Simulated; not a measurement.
According to PBE+D3(BJ) in a plane-wave PAW code, PtS2 in the CdI2 type structure (P-3m1) relaxes to a = 3.583 Å, c = 4.668 Å. Pt has 6 nearest neighbours from 2.39 Å (octahedral); S has 3 nearest neighbours from 2.39 Å (trigonal pyramidal). Its formation energy from the elements is -0.39 eV/atom, with no fitted shifts.

Electronic character: no gap, with almost no states at the Fermi level (zero-gap or semimetallic). The screened hybrid HSE06 puts the gap at 0.60 eV (a hybrid on a coarse mesh can open a false gap in a semimetal). Gap from PBE+D3(BJ) with spin–orbit coupling: none (metallic).

An equation-of-state fit gives a bulk modulus of 40.2 GPa. The relaxed-ion elastic constants in GPa are C11 = 228, C12 = 65.3, C13 = 31.2, C14 = -26.8, C33 = 38.1, C44 = 47.4. The elastic constants imply a Debye temperature near 306 K. The highest mode at Γ lies at 331 cm^-1. Bader charges are Pt +0.45, S -0.22 e.

Measured, for comparison: gap (eV) 0.70 [bulk, cited; temperature not stated; as given in Two-dimensional noble-metal chalcogenides and phosphochalcogenides, Angew. Chem. Int. Ed. (2020), anie201914886, PMC7463173] against 0.00 (0.00 with spin–orbit coupling); a (Å) 3.542 [temperature not stated; as given in Torbjörn Björkman, The Journal of Chemical Physics (2014), arXiv:1406.2436] against 3.583; c (Å) 5.036 [temperature not stated; as given in Torbjörn Björkman, The Journal of Chemical Physics (2014), arXiv:1406.2436] against 4.668. The calculation is for a static lattice.

The cell was relaxed with PBE+D3(BJ) under the symmetry of its start; of distortions, only those at the zone centre were tested. No spin polarisation was allowed. As this level gives no gap, shear constants depend on the k-mesh and smearing (Fermi–Dirac, 0.1 eV here). As this level gives no gap, phonon frequencies hold no LO–TO term and depend on the k-mesh and smearing (Fermi–Dirac, 0.1 eV here). The references are the lowest solids computed at this level, not always the standard phases. Spin–orbit coupling is left out wherever it is not named.

Potentials: the later of the program's two PAW sets.
